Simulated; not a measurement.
# C₆H₁₂: one molecule under many settings

Aim: run C₆H₁₂ under a spread of inputs, and see what each costs and gives.

Computed with an electronic-structure code, Gaussian basis. Level: the settings change from run to run.

## (1) The molecule

The structure was relaxed beforehand with PBE0-D4 in a triple-zeta def2 set.

SMILES `CC(C)=C(C)C`, 18 atoms, charge 0, spin multiplicity 1.

Atoms are counted from 1 here; the program's logs count them from 0.

Bond lengths: C1–C2 1.502 Å, C1–H7 1.091 Å, C1–H8 1.095 Å, C1–H9 1.096 Å, C2–C3 1.502 Å, C2–C4 1.339 Å, C3–H10 1.096 Å, C3–H11 1.096 Å, C3–H12 1.091 Å, C4–C5 1.502 Å, C4–C6 1.502 Å, C5–H13 1.096 Å, C5–H14 1.096 Å, C5–H15 1.091 Å, C6–H16 1.091 Å, C6–H17 1.096 Å, C6–H18 1.095 Å. Angles: C2–C1–H7 111.6°, C2–C1–H8 111.8°, C2–C1–H9 111.8°, H7–C1–H8 107.5°, H7–C1–H9 107.5°, H8–C1–H9 106.3°, C1–C2–C3 118.2°, C1–C2–C4 120.9°, C3–C2–C4 120.9°, C2–C3–H10 111.8°, C2–C3–H11 111.8°, C2–C3–H12 111.6°, H10–C3–H11 106.3°, H10–C3–H12 107.5°, H11–C3–H12 107.5°, C2–C4–C5 120.9°, C2–C4–C6 120.9°, C5–C4–C6 118.2° and more.

## (2) rPW86-PBE/cc-pVTZ

This run has charge +1, multiplicity 2, density fitting with def2-universal-jkfit, rVV10 dispersion, relativity set to scalar.

in.yaml

```yaml
crystal:
  periodic: [false, false, false]
  atoms:
    - {symbol: C, position_ang: [0.488967, -1.566341, 1.021714]}
    - {symbol: C, position_ang: [0.480939, -0.465550, -0.000254]}
    - {symbol: C, position_ang: [1.583599, -0.434137, -1.019758]}
    - {symbol: C, position_ang: [-0.482544, 0.463891, -0.001453]}
    - {symbol: C, position_ang: [-0.489249, 1.565942, -1.022075]}
    - {symbol: C, position_ang: [-1.583764, 0.434081, 1.019646]}
    - {symbol: H, position_ang: [1.330569, -2.244419, 0.876026]}
    - {symbol: H, position_ang: [-0.427901, -2.164543, 0.981876]}
    - {symbol: H, position_ang: [0.555256, -1.172637, 2.042026]}
    - {symbol: H, position_ang: [2.150993, 0.501959, -0.975881]}
    - {symbol: H, position_ang: [1.194592, -0.510412, -2.041147]}
    - {symbol: H, position_ang: [2.288916, -1.253190, -0.874889]}
    - {symbol: H, position_ang: [0.418671, 2.176642, -0.966453]}
    - {symbol: H, position_ang: [-0.533516, 1.173090, -2.043770]}
    - {symbol: H, position_ang: [-1.342056, 2.232483, -0.888846]}
    - {symbol: H, position_ang: [-2.294048, 1.247819, 0.869191]}
    - {symbol: H, position_ang: [-1.193880, 0.521000, 2.039909]}
    - {symbol: H, position_ang: [-2.145567, -0.505667, 0.984146]}
basis:
  gaussian: {orbitals: cc-pVTZ, fitting: {mean_field: def2-universal-jkfit}}
total_charge: 1
magnetization: {spin_polarized: true, initial_magnetization: 1}
hamiltonian: {xc: {name: rPW86-PBE}, dispersion: rvv10, pseudopotentials: {relativity: scalar}}
output: {forces: true}
```

On the command line:

```console
> dft run in.yaml --threads 2 --pin off --events-out ev --progress --plain --max-ram 22528MiB --backend cuda --devices 0, --max-vram 18GiB
```

Log:

```text
Functional definition: rPW86-PBE+rVV10
  name "rPW86-PBE+rVV10"
  cite "Murray, Lee & Langreth, J. Chem. Theory Comput. 5, 2754 (2009) doi:10.1021/ct900365q"
  cite "Perdew, Burke & Ernzerhof, Phys. Rev. Lett. 77, 3865 (1996) doi:10.1103/PhysRevLett.77.3865"
  cite "Vydrov & Van Voorhis, J. Chem. Phys. 133, 244103 (2010) doi:10.1063/1.3521275"
  cite "Sabatini, Gorni & de Gironcoli, Phys. Rev. B 87, 041108(R) (2013) doi:10.1103/PhysRevB.87.041108"
  parent "pbe"
  exchange = rpw86_x
  correlation = pbe_c + rvv10(6.3, 0.0093)
666 factors; integrals over basis functions are off by at most 9.2e-1 eV
mean field evaluation 1: about -6397.1140 eV, gradient 7.7e1 eV
mean field evaluation 2: about -6370.9924 eV, gradient 9.9e1 eV
mean field evaluation 4: about -6424.1236 eV, gradient 1.1e1 eV
mean field evaluation 8: about -6424.7401 eV, gradient 3.0e-2 eV
mean field evaluation 16: about -6424.7401 eV, gradient 2.4e-5 eV
mean field -6424.74012142 eV, -236.1048446169 hartree, gradient 2.4e-5 eV, S^2 0.752560; 0 other end points of the search recorded, 0 dependent functions left out
the calculation of the forces begins
reference -6424.74024232 eV, -236.1048490597 hartree; 24, 23 occupied and 324, 325 virtual orbitals, 666 factors
Total energy: -6424.74024232 eV, -236.1048490597 hartree
Relativity: scalar
Atom 0 at     0.488967    -1.566341     1.021714 Å, force     0.454326     0.060550    -0.515149 eV/Å
Atom 1 at     0.480939    -0.465550    -0.000254 Å, force     3.385914    -3.261794     0.006598 eV/Å
Atom 2 at     1.583599    -0.434137    -1.019758 Å, force    -0.052624    -0.464340     0.506853 eV/Å
Atom 3 at    -0.482544     0.463891    -0.001453 Å, force    -3.375906     3.272220     0.004364 eV/Å
Atom 4 at    -0.489249     1.565942    -1.022075 Å, force    -0.478539    -0.084843     0.488863 eV/Å
Atom 5 at    -1.583764     0.434081     1.019646 Å, force     0.041294     0.451398    -0.519555 eV/Å
Atom 6 at     1.330569    -2.244419     0.876026 Å, force     0.021458     0.023681    -0.030983 eV/Å
Atom 7 at    -0.427901    -2.164543     0.981876 Å, force    -0.228122     0.042970     0.034798 eV/Å
Atom 8 at     0.555256    -1.172637     2.042026 Å, force    -0.129851     0.143820     0.139464 eV/Å
Atom 9 at     2.150993     0.501959    -0.975881 Å, force    -0.050071     0.229409    -0.033065 eV/Å
Atom 10 at     1.194592    -0.510412    -2.041147 Å, force    -0.145452     0.125679    -0.137590 eV/Å
Atom 11 at     2.288916    -1.253190    -0.874889 Å, force    -0.021319    -0.020465     0.032782 eV/Å
Atom 12 at     0.418671     2.176642    -0.966453 Å, force     0.232519    -0.037458    -0.025494 eV/Å
Atom 13 at    -0.533516     1.173090    -2.043770 Å, force     0.138061    -0.136631    -0.135065 eV/Å
Atom 14 at    -1.342056     2.232483    -0.888846 Å, force    -0.016722    -0.018939     0.036058 eV/Å
Atom 15 at    -2.294048     1.247819     0.869191 Å, force     0.023698     0.023139    -0.030118 eV/Å
Atom 16 at    -1.193880     0.521000     2.039909 Å, force     0.149490    -0.122783     0.140309 eV/Å
Atom 17 at    -2.145567    -0.505667     0.984146 Å, force     0.051845    -0.225612     0.036931 eV/Å
Dipole moment:     0.001274     0.001322     0.001413 e Å
```

Wall time 7.5 s (1 × H100 (card shared with other runs) with 2 threads of AMD EPYC 7R13, shared host); peak host memory 0.99 GiB.

Largest force 4.702 eV/Å, ⟨S²⟩ 0.753.

## (3) B3LYP5/ANO-RCC-VTZP

Set apart from the defaults: multiplicity 3.

in.yaml: that of step 2 with these lines changed.

```diff
@@ -22,6 +22,5 @@
 basis:
-  gaussian: {orbitals: cc-pVTZ, fitting: {mean_field: def2-universal-jkfit}}
-total_charge: 1
-magnetization: {spin_polarized: true, initial_magnetization: 1}
-hamiltonian: {xc: {name: rPW86-PBE}, dispersion: rvv10, pseudopotentials: {relativity: scalar}}
+  gaussian: {orbitals: ANO-RCC-VTZP}
+magnetization: {spin_polarized: true, initial_magnetization: 2}
+hamiltonian: {xc: {name: B3LYP5}}
 output: {forces: true}
```

Launched as before.

Log:

```text
Functional definition: B3LYP5
  name "B3LYP5"
  cite "Stephens, Devlin, Chabalowski & Frisch, J. Phys. Chem. 98, 11623 (1994) doi:10.1021/j100096a001"
  cite "Becke, Phys. Rev. A 38, 3098 (1988) doi:10.1103/PhysRevA.38.3098"
  cite "Lee, Yang & Parr, Phys. Rev. B 37, 785 (1988) doi:10.1103/PhysRevB.37.785"
  cite "Vosko, Wilk & Nusair, Can. J. Phys. 58, 1200 (1980) doi:10.1139/p80-159"
  parameter a0 = 0.2
  parameter ax = 0.72
  parameter ac = 0.81
  exchange = (1 - a0 - ax)*slater_x + ax*b88_x + a0*exact_x
  correlation = (1 - ac)*vwn5_c + ac*lyp_c
1974 factors; their error is unknown
mean field evaluation 1: about -6397.7520 eV, gradient 5.9e1 eV
mean field evaluation 2: about -6376.9869 eV, gradient 8.1e1 eV
mean field evaluation 4: about -6414.4087 eV, gradient 4.2e0 eV
mean field evaluation 8: about -6414.5059 eV, gradient 4.7e-2 eV
mean field evaluation 16: about -6414.4613 eV, gradient 1.2e-4 eV
mean field -6414.46132041 eV, -235.7271056470 hartree, gradient 4.3e-5 eV, S^2 2.007771; 3 other end points of the search recorded, 0 dependent functions left out
the calculation of the forces begins
reference -6414.46169350 eV, -235.7271193578 hartree; 25, 23 occupied and 323, 325 virtual orbitals, 1974 factors
Total energy: -6414.46169350 eV, -235.7271193578 hartree
Relativity: scalar
Atom 0 at     0.488967    -1.566341     1.021714 Å, force     0.220165     0.214824    -0.421030 eV/Å
Atom 1 at     0.480939    -0.465550    -0.000254 Å, force     6.871628    -6.616920     0.014974 eV/Å
Atom 2 at     1.583599    -0.434137    -1.019758 Å, force    -0.210646    -0.231059     0.417240 eV/Å
Atom 3 at    -0.482544     0.463891    -0.001453 Å, force    -6.882059     6.605928    -0.026867 eV/Å
Atom 4 at    -0.489249     1.565942    -1.022075 Å, force    -0.228679    -0.223303     0.411882 eV/Å
Atom 5 at    -1.583764     0.434081     1.019646 Å, force     0.207756     0.227473    -0.420511 eV/Å
Atom 6 at     1.330569    -2.244419     0.876026 Å, force    -0.057434     0.062303    -0.000781 eV/Å
Atom 7 at    -0.427901    -2.164543     0.981876 Å, force    -0.084537    -0.108627     0.108560 eV/Å
Atom 8 at     0.555256    -1.172637     2.042026 Å, force    -0.039910    -0.054010     0.173449 eV/Å
Atom 9 at     2.150993     0.501959    -0.975881 Å, force     0.104727     0.092029    -0.109683 eV/Å
Atom 10 at     1.194592    -0.510412    -2.041147 Å, force     0.054665     0.039123    -0.171089 eV/Å
Atom 11 at     2.288916    -1.253190    -0.874889 Å, force    -0.063370     0.056177     0.001698 eV/Å
Atom 12 at     0.418671     2.176642    -0.966453 Å, force     0.094009     0.116601    -0.107681 eV/Å
Atom 13 at    -0.533516     1.173090    -2.043770 Å, force     0.041958     0.057701    -0.161688 eV/Å
Atom 14 at    -1.342056     2.232483    -0.888846 Å, force     0.060259    -0.059406     0.003926 eV/Å
Atom 15 at    -2.294048     1.247819     0.869191 Å, force     0.065025    -0.054339     0.000183 eV/Å
Atom 16 at    -1.193880     0.521000     2.039909 Å, force    -0.052415    -0.039037     0.178189 eV/Å
Atom 17 at    -2.145567    -0.505667     0.984146 Å, force    -0.101142    -0.085459     0.109229 eV/Å
Dipole moment:    -0.000057    -0.000092    -0.000097 e Å
```

Wall time 13 s (1 × H100 (card shared with other runs) with 2 threads of AMD EPYC 7R13, shared host); peak host memory 1.3 GiB.

Largest force 9.540 eV/Å, dipole 0.00 D, ⟨S²⟩ 2.008.

## (4) SPW92/def2-TZVPP

Set apart from the defaults: charge +1, multiplicity 2.

in.yaml: that of step 3 with these lines changed.

```diff
@@ -22,5 +22,6 @@
 basis:
-  gaussian: {orbitals: ANO-RCC-VTZP}
-magnetization: {spin_polarized: true, initial_magnetization: 2}
-hamiltonian: {xc: {name: B3LYP5}}
+  gaussian: {orbitals: def2-TZVPP}
+total_charge: 1
+magnetization: {spin_polarized: true, initial_magnetization: 1}
+hamiltonian: {xc: {name: SPW92}}
 output: {forces: true}
```

Launched as before.

Log:

```text
Functional definition: SPW92
  name "SPW92"
  cite "Dirac, Proc. Camb. Phil. Soc. 26, 376 (1930) doi:10.1017/S0305004100016108"
  cite "Slater, Phys. Rev. 81, 385 (1951) doi:10.1103/PhysRev.81.385"
  cite "Perdew & Wang, Phys. Rev. B 45, 13244 (1992) doi:10.1103/PhysRevB.45.13244"
  exchange = slater_x
  correlation = pw_c
1788 factors; their error is unknown
mean field evaluation 1: about -6320.9260 eV, gradient 8.0e1 eV
mean field evaluation 2: about -6282.8463 eV, gradient 1.1e2 eV
mean field evaluation 4: about -6350.0921 eV, gradient 1.2e1 eV
mean field evaluation 8: about -6350.7938 eV, gradient 2.9e-1 eV
mean field evaluation 16: about -6350.7434 eV, gradient 1.2e-3 eV
mean field -6350.74336857 eV, -233.3855141066 hartree, gradient 7.1e-5 eV, S^2 0.751125; 0 other end points of the search recorded, 0 dependent functions left out
the calculation of the forces begins
reference -6350.74341092 eV, -233.3855156627 hartree; 24, 23 occupied and 330, 331 virtual orbitals, 1788 factors
Total energy: -6350.74341092 eV, -233.3855156627 hartree
Atom 0 at     0.488967    -1.566341     1.021714 Å, force     0.423374     0.792539    -1.172900 eV/Å
Atom 1 at     0.480939    -0.465550    -0.000254 Å, force     3.456540    -3.329315     0.007016 eV/Å
Atom 2 at     1.583599    -0.434137    -1.019758 Å, force    -0.786970    -0.459874     1.162687 eV/Å
Atom 3 at    -0.482544     0.463891    -0.001453 Å, force    -3.445822     3.340471     0.004714 eV/Å
Atom 4 at    -0.489249     1.565942    -1.022075 Å, force    -0.448711    -0.817939     1.145430 eV/Å
Atom 5 at    -1.583764     0.434081     1.019646 Å, force     0.774409     0.445631    -1.176748 eV/Å
Atom 6 at     1.330569    -2.244419     0.876026 Å, force     0.200529    -0.100841    -0.078839 eV/Å
Atom 7 at    -0.427901    -2.164543     0.981876 Å, force    -0.429252    -0.055223     0.050166 eV/Å
Atom 8 at     0.555256    -1.172637     2.042026 Å, force    -0.150485     0.222913     0.346456 eV/Å
Atom 9 at     2.150993     0.501959    -0.975881 Å, force     0.041916     0.432931    -0.047722 eV/Å
Atom 10 at     1.194592    -0.510412    -2.041147 Å, force    -0.225454     0.144806    -0.344907 eV/Å
Atom 11 at     2.288916    -1.253190    -0.874889 Å, force     0.109180    -0.195213     0.080662 eV/Å
Atom 12 at     0.418671     2.176642    -0.966453 Å, force     0.430472     0.064844    -0.037681 eV/Å
Atom 13 at    -0.533516     1.173090    -2.043770 Å, force     0.164664    -0.216948    -0.342149 eV/Å
Atom 14 at    -1.342056     2.232483    -0.888846 Å, force    -0.197451     0.103860     0.082057 eV/Å
Atom 15 at    -2.294048     1.247819     0.869191 Å, force    -0.107591     0.197066    -0.078870 eV/Å
Atom 16 at    -1.193880     0.521000     2.039909 Å, force     0.228759    -0.138963     0.347394 eV/Å
Atom 17 at    -2.145567    -0.505667     0.984146 Å, force    -0.038108    -0.430743     0.053234 eV/Å
Dipole moment:     0.001471     0.001528     0.001632 e Å
```

Run time: 6 s. Hardware: 1 × H100 (card shared with other runs) with 2 threads of AMD EPYC 7R13, shared host.

Largest force 4.799 eV/Å, ⟨S²⟩ 0.751.

## (5) B3LYP/def2-SVPD

Options: density fitting with cc-pVTZ-jkfit, high accuracy, the search for lower states set to full.

in.yaml: that of step 4 with these lines changed.

```diff
@@ -22,6 +22,5 @@
 basis:
-  gaussian: {orbitals: def2-TZVPP}
-total_charge: 1
-magnetization: {spin_polarized: true, initial_magnetization: 1}
-hamiltonian: {xc: {name: SPW92}}
-output: {forces: true}
+  gaussian: {orbitals: def2-SVPD, fitting: {mean_field: cc-pVTZ-jkfit}}
+hamiltonian: {xc: {name: B3LYP}}
+accuracy: high
+scf: {lower_state_search: full}
```

On the command line:

```console
> dft run in.yaml --threads 2 --pin off --events-out ev --progress --plain --max-ram 22528MiB --backend cpu
```

Log:

```text
Functional definition: B3LYP
  name "B3LYP"
  cite "Stephens, Devlin, Chabalowski & Frisch, J. Phys. Chem. 98, 11623 (1994) doi:10.1021/j100096a001"
  cite "Becke, Phys. Rev. A 38, 3098 (1988) doi:10.1103/PhysRevA.38.3098"
  cite "Lee, Yang & Parr, Phys. Rev. B 37, 785 (1988) doi:10.1103/PhysRevB.37.785"
  cite "Vosko, Wilk & Nusair, Can. J. Phys. 58, 1200 (1980) doi:10.1139/p80-159"
  parameter a0 = 0.2
  parameter ax = 0.72
  parameter ac = 0.81
  exchange = (1 - a0 - ax)*slater_x + ax*b88_x + a0*exact_x
  correlation = (1 - ac)*vwn_rpa_c + ac*lyp_c
834 factors; integrals over basis functions are off by at most 1.1e-1 eV
mean field evaluation 1: about -6400.5745 eV, gradient 7.2e1 eV
mean field evaluation 2: about -6400.5802 eV, gradient 7.2e1 eV
mean field evaluation 4: about -6413.4331 eV, gradient 8.2e0 eV
mean field evaluation 8: about -6413.6102 eV, gradient 5.2e-2 eV
mean field evaluation 16: about -6413.6103 eV, gradient 1.4e-6 eV
mean field -6413.61025413 eV, -235.6958295380 hartree, gradient 9.3e-8 eV, S^2 0.000000; 0 other end points of the search recorded, 0 dependent functions left out
reference -6413.61030760 eV, -235.6958315029 hartree; 24, 24 occupied and 192, 192 virtual orbitals, 834 factors
Total energy: -6413.61030760 eV, -235.6958315029 hartree
```

Run time: 8 s. Hardware: 2 threads of AMD EPYC 7R13, shared host.

## (6) revPBE/aug-cc-pVTZ

This run has D4 dispersion.

in.yaml: that of step 5 with these lines changed.

```diff
@@ -22,5 +22,4 @@
 basis:
-  gaussian: {orbitals: def2-SVPD, fitting: {mean_field: cc-pVTZ-jkfit}}
-hamiltonian: {xc: {name: B3LYP}}
-accuracy: high
-scf: {lower_state_search: full}
+  gaussian: {orbitals: aug-cc-pVTZ}
+hamiltonian: {xc: {name: revPBE}, dispersion: d4}
+output: {forces: true}
```

On the command line:

```console
> dft run in.yaml --threads 2 --pin off --events-out ev --progress --plain --max-ram 22528MiB --backend cuda --devices 0, --max-vram 18GiB
```

Log:

```text
Functional definition: revPBE
  name "revPBE"
  cite "Zhang & Yang, Phys. Rev. Lett. 80, 890 (1998) doi:10.1103/PhysRevLett.80.890"
  cite "Perdew, Burke & Ernzerhof, Phys. Rev. Lett. 77, 3865 (1996) doi:10.1103/PhysRevLett.77.3865"
  parameter kappa = 1.245
  parameter beta = 0.06672455060314922
  exchange = pbe_x(kappa = kappa, mu = beta*pi^2/3)
  correlation = pbe_c(beta = beta)
1950 factors; their error is unknown
mean field evaluation 1: about -6392.4167 eV, gradient 1.0e2 eV
mean field evaluation 2: about -6263.6802 eV, gradient 2.2e2 eV
mean field evaluation 4: about -6417.2320 eV, gradient 1.7e1 eV
mean field evaluation 8: about -6417.9064 eV, gradient 5.1e-1 eV
mean field evaluation 16: about -6417.8448 eV, gradient 1.2e-2 eV
mean field -6417.84476158 eV, -235.8514448167 hartree, gradient 1.4e-5 eV, S^2 0.000000; 0 other end points of the search recorded, 0 dependent functions left out
the calculation of the forces begins
reference -6417.84487102 eV, -235.8514488387 hartree; 24, 24 occupied and 528, 528 virtual orbitals, 1950 factors
Total energy: -6419.12478943 eV, -235.8984849724 hartree
Atom 0 at     0.488967    -1.566341     1.021714 Å, force     0.032341    -0.069099     0.033375 eV/Å
Atom 1 at     0.480939    -0.465550    -0.000254 Å, force     0.304783    -0.296010    -0.000697 eV/Å
Atom 2 at     1.583599    -0.434137    -1.019758 Å, force     0.070627    -0.029526    -0.032856 eV/Å
Atom 3 at    -0.482544     0.463891    -0.001453 Å, force    -0.306103     0.294661    -0.000643 eV/Å
Atom 4 at    -0.489249     1.565942    -1.022075 Å, force    -0.033526     0.067886    -0.034723 eV/Å
Atom 5 at    -1.583764     0.434081     1.019646 Å, force    -0.070320     0.029746     0.033119 eV/Å
Atom 6 at     1.330569    -2.244419     0.876026 Å, force     0.177142    -0.151654    -0.022507 eV/Å
Atom 7 at    -0.427901    -2.164543     0.981876 Å, force    -0.198019    -0.128388     0.006142 eV/Å
Atom 8 at     0.555256    -1.172637     2.042026 Å, force     0.004560     0.075569     0.224148 eV/Å
Atom 9 at     2.150993     0.501959    -0.975881 Å, force     0.121975     0.202156    -0.005133 eV/Å
Atom 10 at     1.194592    -0.510412    -2.041147 Å, force    -0.074894    -0.006174    -0.224278 eV/Å
Atom 11 at     2.288916    -1.253190    -0.874889 Å, force     0.157315    -0.172152     0.022260 eV/Å
Atom 12 at     0.418671     2.176642    -0.966453 Å, force     0.196507     0.131762    -0.002113 eV/Å
Atom 13 at    -0.533516     1.173090    -2.043770 Å, force     0.000862    -0.074923    -0.223852 eV/Å
Atom 14 at    -1.342056     2.232483    -0.888846 Å, force    -0.179582     0.149133     0.019779 eV/Å
Atom 15 at    -2.294048     1.247819     0.869191 Å, force    -0.158337     0.171095    -0.023399 eV/Å
Atom 16 at    -1.193880     0.521000     2.039909 Å, force     0.075256     0.008587     0.224303 eV/Å
Atom 17 at    -2.145567    -0.505667     0.984146 Å, force    -0.120585    -0.202670     0.007074 eV/Å
Dipole moment:     0.000488     0.000495     0.000537 e Å
```

It took 6.5 s on 1 × H100 (card shared with other runs) with 2 threads of AMD EPYC 7R13, shared host; peak host memory 1.1 GiB.

Largest force 0.425 eV/Å, dipole 0.00 D.

## (7) B2GP-PLYP/6-31G*

in.yaml: that of step 6 with these lines changed.

```diff
@@ -22,4 +22,3 @@
 basis:
-  gaussian: {orbitals: aug-cc-pVTZ}
-hamiltonian: {xc: {name: revPBE}, dispersion: d4}
-output: {forces: true}
+  gaussian: {orbitals: "6-31G*"}
+hamiltonian: {xc: {name: B2GP-PLYP}}
```

On the command line:

```console
> dft run in.yaml --threads 2 --pin off --events-out ev --progress --plain --max-ram 22528MiB --backend cpu
```

Log:

```text
Functional definition: B2GP-PLYP
  name "B2GP-PLYP"
  cite "Karton, Tarnopolsky, Lamère, Schatz & Martin, J. Phys. Chem. A 112, 12868 (2008) doi:10.1021/jp801805p"
  cite "Becke, Phys. Rev. A 38, 3098 (1988) doi:10.1103/PhysRevA.38.3098"
  cite "Lee, Yang & Parr, Phys. Rev. B 37, 785 (1988) doi:10.1103/PhysRevB.37.785"
  parameter a = 0.65
  parameter c = 0.36
  exchange = (1 - a)*b88_x + a*exact_x
  correlation = (1 - c)*lyp_c + c*(mp2_os + mp2_ss)
1250 factors; integrals over basis functions are off by at most 8.9e-4 eV
mean field evaluation 1: about -6394.0985 eV, gradient 4.1e1 eV
mean field evaluation 2: about -6394.0986 eV, gradient 4.1e1 eV
mean field evaluation 4: about -6398.3900 eV, gradient 2.3e0 eV
mean field evaluation 8: about -6398.4076 eV, gradient 1.5e-2 eV
mean field -6398.40756548 eV, -235.1371410349 hartree, gradient 6.6e-6 eV, S^2 0.000000; 0 other end points of the search recorded, 0 dependent functions left out
6 core orbitals not correlated: weight in the atoms' cores, before any rotation towards them, 1.000 or more for the frozen orbitals, at most 0.000 for the correlated occupied ones
reference -6398.40767157 eV, -235.1371449337 hartree; 18, 18 occupied and 90, 90 virtual orbitals, 1250 factors
second order -24.78275740 eV of doubles, -0.00000000 eV of singles
Total energy: -6407.32946423 eV, -235.4650147666 hartree
```

Wall time 2.7 s (2 threads of AMD EPYC 7R13, shared host).

(Continued in part 2 of 2.)
